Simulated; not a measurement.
## How well does each level of theory give the band gap of cubic perovskite BaTiO3 (cubic high-temperature phase)?

Reference value: 3.2 eV (measured, temperature not stated, no zero-point or thermal correction; as tabulated in Matsushita et al. (2011), arXiv:1104.2769).

```json
[
 {"level (code)": "LDA+SOC", "value (eV)": "1.71 (indirect)", "cell (Å³/atom)": "12.81", "difference (eV)": "-1.49"},
 {"level (code)": "PBE", "value (eV)": "1.81", "cell (Å³/atom)": "12.81", "difference (eV)": "-1.39"},
 {"level (code)": "PBE+SOC", "value (eV)": "1.80 (indirect)", "cell (Å³/atom)": "12.81", "difference (eV)": "-1.40"},
 {"level (code)": "PBEsol", "value (eV)": "1.77", "cell (Å³/atom)": "12.81", "difference (eV)": "-1.43"},
 {"level (code)": "PBEsol+SOC", "value (eV)": "1.75 (indirect)", "cell (Å³/atom)": "12.81", "difference (eV)": "-1.45"},
 {"level (code)": "PBE-D4", "value (eV)": "1.82", "cell (Å³/atom)": "12.76", "difference (eV)": "-1.38"},
 {"level (code)": "rVV10", "value (eV)": "1.76", "cell (Å³/atom)": "13.11", "difference (eV)": "-1.44"},
 {"level (code)": "r²SCAN", "value (eV)": "2.16", "cell (Å³/atom)": "12.81", "difference (eV)": "-1.04"},
 {"level (code)": "r²SCAN+rVV10", "value (eV)": "2.19", "cell (Å³/atom)": "12.63", "difference (eV)": "-1.01"},
 {"level (code)": "B3LYP (VWN-RPA form)", "value (eV)": "3.53", "cell (Å³/atom)": "12.81", "difference (eV)": "+0.33"},
 {"level (code)": "HSE06", "value (eV)": "3.21", "cell (Å³/atom)": "12.81", "difference (eV)": "+0.01"},
 {"level (code)": "Hartree–Fock", "value (eV)": "11.95", "cell (Å³/atom)": "12.81", "difference (eV)": "+8.75"}
]
```

Once the reference is moved by up to 0.22 eV (a margin picked here for doubts on the reference and the settings, and for temperature and zero-point motion) and values within 0.03 eV count as equal, the nearest can be HSE06 (+0.01 eV) or B3LYP (VWN-RPA form) (+0.33 eV). Farthest off among them: Hartree–Fock (+8.75 eV).

Density-functional gaps are differences of (generalised) Kohn–Sham levels of a static lattice; semilocal ones lie below quasiparticle gaps as a rule. Measured gaps hold zero-point and thermal shifts unless a correction is named. Levels without +SOC have no spin–orbit coupling; where heavier elements are present it shifts gaps, mostly down, and can invert bands.  PBE-D4, rVV10, r²SCAN+rVV10: the gap is read on the k mesh or supercell of the run alone and can be too large. PBE-D4, rVV10, r²SCAN+rVV10: the relaxation could not lower the start's symmetry, so the cell can be a saddle point above a distorted one. Values are at the measured cell; PBE-D4 at the level's own relaxed cell; rVV10 at the level's own equilibrium cell; r²SCAN+rVV10 at the level's own relaxed cell. Cutoffs and k meshes differ between the levels. The program's density-functional and Hartree–Fock values are scalar-relativistic unless marked +SOC, with PAW data made under PBE.

Differences are worked out from the printed values.

The program is a quantum-chemistry and plane-wave code.
